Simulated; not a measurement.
**LiS+ (triplet): from Hartree-Fock to the top rungs at distance S1–Li2 = 5.376 Å, cc-pVDZ**

How much of the correlation energy of LiS+ (triplet) does each wave-function method recover here?

Program: an electronic-structure code, Gaussian basis. Level of theory: cc-pVDZ, core rule «outside noble gas», up to 6 orbitals frozen. These are calculated values, not measurements.

The runs, in order: UHF; CCSD(T) on ROHF; CCSD(T) on UHF; BCCD(T) on ROHF; CCSDT(Q) on ROHF; CCSDT(Q) on UHF; Full CI.

63 further runs of the same task are left out: 43 for a known fault of the program, 18 that didn't finish, 2 set aside as unsound or not needed. Runs told in other sessions of the task aren't counted.

## (1) The geometry

The geometry derives from a PBE0/def2-TZVP stationary point (not a proven minimum). One bond is set to the value named and the two fragments are kept rigid.

2 atoms, charge 1, spin multiplicity 3.

Atoms are counted from 1 here; the program's logs count them from 0.

No contacts short enough for the rule that draws bonds.

In the tables R marks a restricted open-shell determinant and U an unrestricted one; energies count from the table's Hartree-Fock row.

## (2) UHF

in.yaml

```yaml
crystal:
  periodic: [false, false, false]
  atoms:
    - {symbol: S, position_ang: [0.000000, 0.000000, 0.000000]}
    - {symbol: Li, position_ang: [0.000000, 0.000000, 5.376000]}
basis:
  gaussian: {orbitals: cc-pVDZ}
total_charge: 1
magnetization: {spin_polarized: true, initial_magnetization: 2}
hamiltonian: {xc: hf}
output: {orbitals: {seedname: orbitals}}
```

The run is started by

```console
dft run in.yaml --threads 1 --pin off --events-out ev --progress --plain --max-ram 2393MiB
```

Standard output:

```text
Functional definition: HF
  name "HF"
  cite "Fock, Z. Phys. 61, 126 (1930) doi:10.1007/BF01340294"
  parent pbe
  exchange = exact_x
  correlation = 0
322 factors; integrals over basis functions are off by at most 3.1e-4 eV
mean field evaluation 1: about -11012.7904 eV, gradient 9.8e0 eV
mean field evaluation 2: about -11012.8254 eV, gradient 9.5e0 eV
mean field evaluation 4: about -11013.4296 eV, gradient 5.7e-1 eV
mean field evaluation 8: about -11013.4383 eV, gradient 6.7e-3 eV
mean field evaluation 16: about -11013.4383 eV, gradient 2.5e-6 eV
mean field evaluation 32: about -11013.3351 eV, gradient 9.7e-2 eV
mean field evaluation 64: about -11013.3410 eV, gradient 5.6e-1 eV
mean field -11013.43827813 eV, -404.7363915448 hartree, gradient 2.5e-6 eV, S^2 2.007414; 3 other end points of the search recorded, 0 dependent functions left out
reference -11013.43827813 eV, -404.7363915448 hartree; 10, 8 occupied and 22, 24 virtual orbitals, 322 factors
Total energy: -11013.43827813 eV, -404.7363915448 hartree
```

Run time: 0.3 s. Hardware: 1 thread of Arm Neoverse V1, shared host.

From the report: ⟨S²⟩ of the determinant 2.007 (pure triplet: 2.00).

## (3) CCSD(T) on ROHF

in.yaml

```yaml
crystal:
  periodic: [false, false, false]
  atoms:
    - {symbol: S, position_ang: [0.000000, 0.000000, 0.000000]}
    - {symbol: Li, position_ang: [0.000000, 0.000000, 5.376000]}
basis:
  gaussian: {orbitals: cc-pVDZ}
total_charge: 1
magnetization: {spin_polarized: false, initial_magnetization: 2}
correlation: {method: ccsd_t, electrons: outside_noble_gas}
```

The command is unchanged.

Standard output, shortened:

```text
Functional definition: HF
  name "HF"
  cite "Fock, Z. Phys. 61, 126 (1930) doi:10.1007/BF01340294"
  parent pbe
[...]
322 factors; integrals over basis functions are off by at most 3.1e-4 eV
[...]
mean field -11013.32800046 eV, -404.7323389149 hartree, gradient 9.8e-6 eV, S^2 2.000000; 9 other end points of the search recorded, 0 dependent functions left out
[...]
determinant -11013.32800046 eV, -404.7323389149 hartree, with singles and doubles -11016.22781755 eV, -404.8389052277 hartree
determinant -11013.22718529 eV, -404.7286340258 hartree, with singles and doubles -11016.12700698 eV, -404.8352005074 hartree
determinant -11013.32800046 eV, -404.7323389149 hartree, with singles and doubles -11016.22938903 eV, -404.8389629785 hartree
determinant -11013.22718529 eV, -404.7286340258 hartree, with singles and doubles -11016.12759367 eV, -404.8352220678 hartree
6 core orbitals not correlated: weight in the atoms' cores, before any rotation towards them, 1.000 or more for the frozen orbitals, at most 0.000 for the correlated occupied ones
reference -11013.32800046 eV, -404.7323389149 hartree; 4, 2 occupied and 22, 24 virtual orbitals, 322 factors
second order -2.33811071 eV of doubles, -0.07487661 eV of singles
cycle   1  -2.90138861 eV  change   -3.6e-8 eV  update   1.5e-6
perturbative correction -0.03382874 eV, -0.0012431833 hartree
Total energy: -11016.26321781 eV, -404.8402061631 hartree
```

Run time: 1.1 s. Hardware: 1 thread of Arm Neoverse V1, shared host.

From the report: correlation -2.9352 eV; T1 0.014; largest double amplitude 0.05.

## (4) CCSD(T) on UHF

in.yaml: that of step 3 with these lines changed.

```diff
@@ -8,3 +8,3 @@
 total_charge: 1
-magnetization: {spin_polarized: false, initial_magnetization: 2}
+magnetization: {spin_polarized: true, initial_magnetization: 2}
 correlation: {method: ccsd_t, electrons: outside_noble_gas}
```

Launched as before.

Standard output, shortened:

```text
Functional definition: HF
  name "HF"
  cite "Fock, Z. Phys. 61, 126 (1930) doi:10.1007/BF01340294"
  parent pbe
[...]
322 factors; integrals over basis functions are off by at most 3.1e-4 eV
[...]
mean field -11013.43827813 eV, -404.7363915448 hartree, gradient 8.5e-7 eV, S^2 2.007414; 9 other end points of the search recorded, 0 dependent functions left out
determinant -11013.43827813 eV, -404.7363915448 hartree, with singles and doubles -11016.23114871 eV, -404.8390276453 hartree
determinant -11013.33446213 eV, -404.7325763772 hartree, with singles and doubles -11016.12980161 eV, -404.8353032081 hartree
determinant -11013.43827813 eV, -404.7363915448 hartree, with singles and doubles -11016.23223843 eV, -404.8390676917 hartree
determinant -11013.33446213 eV, -404.7325763772 hartree, with singles and doubles -11016.13038946 eV, -404.8353248113 hartree
6 core orbitals not correlated: weight in the atoms' cores, before any rotation towards them, 1.000 or more for the frozen orbitals, at most 0.000 for the correlated occupied ones
reference -11013.43827813 eV, -404.7363915448 hartree; 4, 2 occupied and 22, 24 virtual orbitals, 322 factors
second order -2.28224375 eV of doubles, -0.00000000 eV of singles
cycle   1  -2.79396007 eV  change    2.3e-7 eV  update   3.8e-6
perturbative correction -0.03180003 eV, -0.0011686296 hartree
Total energy: -11016.26403823 eV, -404.8402363131 hartree
```

Run time: 1 s. Hardware: 1 thread of Arm Neoverse V1, shared host.

From the report: ⟨S²⟩ of the determinant 2.007 (pure triplet: 2.00); correlation -2.8258 eV; T1 0.007; largest double amplitude 0.05.

## (5) BCCD(T) on ROHF

in.yaml: that of step 4 with these lines changed.

```diff
@@ -8,3 +8,3 @@
 total_charge: 1
-magnetization: {spin_polarized: true, initial_magnetization: 2}
-correlation: {method: ccsd_t, electrons: outside_noble_gas}
+magnetization: {spin_polarized: false, initial_magnetization: 2}
+correlation: {method: bccd_t, electrons: outside_noble_gas}
```

Launched as before.

Standard output, shortened:

```text
Functional definition: HF
  name "HF"
  cite "Fock, Z. Phys. 61, 126 (1930) doi:10.1007/BF01340294"
  parent pbe
[...]
322 factors; integrals over basis functions are off by at most 3.1e-4 eV
[...]
mean field -11013.32800046 eV, -404.7323389149 hartree, gradient 9.8e-6 eV, S^2 2.000000; 9 other end points of the search recorded, 0 dependent functions left out
[...]
determinant -11013.32800046 eV, -404.7323389149 hartree, with singles and doubles -11016.22781755 eV, -404.8389052277 hartree
determinant -11013.22718529 eV, -404.7286340258 hartree, with singles and doubles -11016.12700698 eV, -404.8352005074 hartree
determinant -11013.32800046 eV, -404.7323389149 hartree, with singles and doubles -11016.22938903 eV, -404.8389629785 hartree
determinant -11013.22718529 eV, -404.7286340258 hartree, with singles and doubles -11016.12759367 eV, -404.8352220678 hartree
6 core orbitals not correlated: weight in the atoms' cores, before any rotation towards them, 1.000 or more for the frozen orbitals, at most 0.000 for the correlated occupied ones
reference -11013.32800046 eV, -404.7323389149 hartree; 4, 2 occupied and 22, 24 virtual orbitals, 322 factors
second order -2.33811071 eV of doubles, -0.07487661 eV of singles
cycle   1  -2.90334190 eV  change   -2.0e-3 eV  update   9.6e-4
[...]
cycle   6  -2.90271680 eV  change   -1.4e-6 eV  update   5.7e-6
perturbative correction -0.03276974 eV, -0.0012042657 hartree
Total energy: -11016.26348700 eV, -404.8402160556 hartree
```

Run time: 1.2 s. Hardware: 1 thread of Arm Neoverse V1, shared host.

From the report: correlation -2.9355 eV; largest double amplitude 0.05.

## (6) CCSDT(Q) on ROHF

in.yaml: that of step 5 with these lines changed.

```diff
@@ -9,2 +9,2 @@
 magnetization: {spin_polarized: false, initial_magnetization: 2}
-correlation: {method: bccd_t, electrons: outside_noble_gas}
+correlation: {method: ccsdt_q, electrons: outside_noble_gas}
```

The command is unchanged.

Standard output, shortened:

```text
Functional definition: HF
  name "HF"
  cite "Fock, Z. Phys. 61, 126 (1930) doi:10.1007/BF01340294"
  parent pbe
[...]
551 factors; integrals over basis functions are off by at most 1.4e-7 eV
[...]
mean field -11013.32800263 eV, -404.7323389948 hartree, gradient 9.7e-6 eV, S^2 2.000000; 9 other end points of the search recorded, 0 dependent functions left out
[...]
determinant -11013.32800263 eV, -404.7323389948 hartree, with singles and doubles -11016.22782901 eV, -404.8389056485 hartree
determinant -11013.22718843 eV, -404.7286341414 hartree, with singles and doubles -11016.12701898 eV, -404.8352009485 hartree
determinant -11013.32800263 eV, -404.7323389948 hartree, with singles and doubles -11016.22939980 eV, -404.8389633740 hartree
determinant -11013.22718843 eV, -404.7286341414 hartree, with singles and doubles -11016.12760546 eV, -404.8352225010 hartree
6 core orbitals not correlated: weight in the atoms' cores, before any rotation towards them, 1.000 or more for the frozen orbitals, at most 0.000 for the correlated occupied ones
reference -11013.32800263 eV, -404.7323389948 hartree; 4, 2 occupied and 22, 24 virtual orbitals, 551 factors
second order -2.33811499 eV of doubles, -0.07487695 eV of singles
cycle   1  -2.79992547 eV  change   -3.9e-1 eV  update   3.9e-2
[...]
cycle  22  -2.94301651 eV  change   -1.2e-8 eV  update   6.6e-7
perturbative correction -0.00290277 eV, -0.0001066750 hartree
Total energy: -11016.27392191 eV, -404.8405995317 hartree
```

It took 4 s on 1 thread of Arm Neoverse V1, shared host.

From the report: correlation -2.9459 eV; T1 0.014; largest double amplitude 0.05.

## (7) CCSDT(Q) on UHF

in.yaml: that of step 6 with these lines changed.

```diff
@@ -8,3 +8,3 @@
 total_charge: 1
-magnetization: {spin_polarized: false, initial_magnetization: 2}
+magnetization: {spin_polarized: true, initial_magnetization: 2}
 correlation: {method: ccsdt_q, electrons: outside_noble_gas}
```

Launched as before.

Standard output, shortened:

```text
Functional definition: HF
  name "HF"
  cite "Fock, Z. Phys. 61, 126 (1930) doi:10.1007/BF01340294"
  parent pbe
[...]
551 factors; integrals over basis functions are off by at most 1.4e-7 eV
[...]
mean field -11013.43828096 eV, -404.7363916489 hartree, gradient 8.5e-7 eV, S^2 2.007415; 9 other end points of the search recorded, 0 dependent functions left out
determinant -11013.43828096 eV, -404.7363916489 hartree, with singles and doubles -11016.23116001 eV, -404.8390280605 hartree
determinant -11013.33446603 eV, -404.7325765204 hartree, with singles and doubles -11016.12981355 eV, -404.8353036470 hartree
determinant -11013.43828096 eV, -404.7363916489 hartree, with singles and doubles -11016.23224892 eV, -404.8390680775 hartree
determinant -11013.33446603 eV, -404.7325765204 hartree, with singles and doubles -11016.13040121 eV, -404.8353252431 hartree
6 core orbitals not correlated: weight in the atoms' cores, before any rotation towards them, 1.000 or more for the frozen orbitals, at most 0.000 for the correlated occupied ones
reference -11013.43828096 eV, -404.7363916489 hartree; 4, 2 occupied and 22, 24 virtual orbitals, 551 factors
second order -2.28224797 eV of doubles, -0.00000000 eV of singles
cycle   1  -2.67572267 eV  change   -3.9e-1 eV  update   4.1e-2
[...]
cycle  22  -2.83311418 eV  change    2.5e-8 eV  update   5.5e-7
perturbative correction -0.00277359 eV, -0.0001019276 hartree
Total energy: -11016.27416874 eV, -404.8406086023 hartree
```

Wall time 3.6 s (1 thread of Arm Neoverse V1, shared host).

From the report: ⟨S²⟩ of the determinant 2.007 (pure triplet: 2.00); correlation -2.8359 eV; T1 0.007; largest double amplitude 0.05.

## (8) Full CI

in.yaml: that of step 7 with these lines changed.

```diff
@@ -8,3 +8,3 @@
 total_charge: 1
-magnetization: {spin_polarized: true, initial_magnetization: 2}
-correlation: {method: ccsdt_q, electrons: outside_noble_gas}
+magnetization: {spin_polarized: false, initial_magnetization: 2}
+correlation: {method: fci, electrons: outside_noble_gas}
```

The command is unchanged.

Standard output, shortened:

```text
Functional definition: HF
  name "HF"
  cite "Fock, Z. Phys. 61, 126 (1930) doi:10.1007/BF01340294"
  parent pbe
[...]
551 factors; integrals over basis functions are off by at most 1.4e-7 eV
[...]
mean field -11013.32800263 eV, -404.7323389948 hartree, gradient 9.7e-6 eV, S^2 2.000000; 9 other end points of the search recorded, 0 dependent functions left out
[...]
determinant -11013.32800263 eV, -404.7323389948 hartree, with singles and doubles -11016.22750274 eV, -404.8388936586 hartree
determinant -11013.22718843 eV, -404.7286341414 hartree, with singles and doubles -11016.12669905 eV, -404.8351891912 hartree
determinant -11013.32800263 eV, -404.7323389948 hartree, with singles and doubles -11016.22907366 eV, -404.8389513886 hartree
determinant -11013.22718843 eV, -404.7286341414 hartree, with singles and doubles -11016.12728575 eV, -404.8352107521 hartree
6 core orbitals not correlated: weight in the atoms' cores, before any rotation towards them, 1.000 or more for the frozen orbitals, at most 0.000 for the correlated occupied ones
reference -11013.32800263 eV, -404.7323389948 hartree; 4, 2 occupied and 22, 24 virtual orbitals, 551 factors
state -11016.27421913 eV, -404.8406104543 hartree
Total energy: -11016.27421913 eV, -404.8406104543 hartree
```

Wall time 13 s (1 thread of Arm Neoverse V1, shared host); peak memory 0.25 GiB.

From the report: 1,689,344 determinants, symmetry A2.

## (9) Natural occupations

Natural occupations of the FCI state about the gap (report; correlated orbitals 1 to 10): 1.962, 1.959, 0.994, 0.994, 0.014, 0.013, 0.013, 0.012, 0.011, 0.011. The count of effectively unpaired electrons, Σ n²(2 − n)², is 2.02; a single determinant of this spin has 2.

## (10) Misses and costs

The yardstick is full CI for this spin, exact in this basis with these frozen cores. Rows without a time are mean-field rows or come out of runs for another level: lower rungs of the coupled-cluster runs, or the Hartree-Fock search.

Differences are taken before rounding.

| method | energy from the lowest ROHF (kcal/mol) | from FCI (kcal/mol) | time |
| --- | --- | --- | --- |
| ROHF | 0.00 | +67.94 |  |
| UHF | -2.54 | +65.40 |  |
| RMP2 | -55.64 | +12.30 |  |
| UMP2 | -55.17 | +12.77 |  |
| RCCSD | -66.91 | +1.03 |  |
| UCCSD | -66.97 | +0.97 |  |
| RCCSD(T) | -67.69 | +0.25 | 1.1 s |
| UCCSD(T) | -67.71 | +0.23 | 1 s |
| BCCD(T) | -67.69 | +0.25 | 1.2 s |
| RCCSDT | -67.87 | +0.07 |  |
| UCCSDT | -67.88 | +0.07 |  |
| RCCSDT(Q) | -67.93 | +0.01 | 4 s |
| UCCSDT(Q) | -67.94 | 0.00 | 3.6 s |
| FCI | -67.94 | 0 | 13 s |

Among the levels timed on like hardware and quicker than the yardstick, those that no quicker one beats, quickest first: UCCSD(T) (1 s, +0.23 kcal/mol); UCCSDT(Q) (3.6 s, 0.00 kcal/mol).

## (11) Outcome

| quantity | value |
| --- | --- |
| FCI from the ROHF energy | -2.9462 eV |
| RMP2 from FCI | +12.30 kcal/mol |
| UMP2 from FCI | +12.77 kcal/mol |
| RCCSD from FCI | +1.03 kcal/mol |
| RCCSD(T) from FCI | +0.25 kcal/mol |
| UCCSD(T) from FCI | +0.23 kcal/mol |
| RCCSDT(Q) from FCI | +0.01 kcal/mol |
| UCCSDT(Q) from FCI | 0.00 kcal/mol |
| levels within 1 kcal/mol (43 meV) | UCCSD, RCCSD(T), UCCSD(T), BCCD(T), RCCSDT, UCCSDT, RCCSDT(Q), UCCSDT(Q) |
| T1 diagnostic | 0.014 |
| effectively unpaired electrons | 2.02 |

What this shows: RCCSD(T) misses by +0.25 kcal/mol, 0.4 % of the correlation energy. One determinant dominates. These misses are within one basis, not against nature; the frozen cores of restricted and unrestricted runs differ, which can shift their rows.

Levels on UHF freeze UHF's core orbitals, full CI those of ROHF, so the U rows can settle a little off it for that reason alone.

UCCSDT(Q) reaches 0.00 kcal/mol from the reference in 3.6 s, where FCI took 13 s; the quickest level in the cost chart, UCCSD(T), takes 1 s and misses by 0.23 kcal/mol.
